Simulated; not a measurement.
According to the unnamed program at the r²SCAN+D4 level (PAW), MoS₂ in the hexagonal phase (P6_3/mmc; Mo on 2c, S on 4f) relaxes to a = 3.174 Å, c = 12.487 Å. Mo has 6 nearest neighbours from 2.40 Å (trigonal prismatic); S has 3 nearest neighbours from 2.40 Å (trigonal pyramidal). Against the elements it lies at -999 meV/atom, with no fitted shifts.

It is gapped at this level: 1.06 eV (indirect). The valence maximum lies at Γ and the conduction minimum on the K–Γ line, 47 % of the way from K (6 equivalent valleys). HSE06 on the same cell gives 1.47 eV. Gap from r²SCAN+D4 with spin–orbit coupling: 1.05 eV. The electron mass is 0.58, 0.58, 0.83 mₑ (principal values). The hole mass is 0.71, 0.71, 0.86 mₑ (principal values).

The bulk modulus is 36.0 GPa. The relaxed-ion elastic constants in GPa are C11 = 230, C12 = 60.4, C13 = 8.9, C33 = 44.1, C44 = 14.0. The elastic constants imply a Debye temperature near 349 K. Perturbation theory gives ε∞ = 14.6 (xx = yy), 5.64 (zz). Letting the ions move raises it to ε0 = 14.8 (xx = yy), 5.67 (zz). Born charges are Mo -0.75, S +0.37 e. The phonon dispersion is stable (no imaginary branch). Without the LO–TO term the highest mode at Γ lies at 474 cm⁻¹. Bader charges are Mo +1.31, S -0.66 e.

Measured, for comparison: gap (eV) 1.23 [bulk 2H; room temperature; as given in Carlos M. O. Bastos, Rafael Besse, Juarez L. F. Da Silva et al., Physical Review Materials (2019), arXiv:1903.08112] against 1.06 (1.05 with spin–orbit coupling); HSE06 1.47; a (Å) 3.160 [room temperature; 300 K; as given in arXiv:1605.07067] against 3.174; c (Å) 12.294 [room temperature; 300 K; as given in arXiv:1605.07067] against 12.487. The calculation is for a static lattice.

The cell was relaxed with r²SCAN+D4 under the symmetry of its start. The run is not spin-polarised. The references are the lowest solids computed at this level, not always the standard phases. Spin–orbit coupling is left out wherever it is not named.

Potentials: the later of the program's two PAW sets.
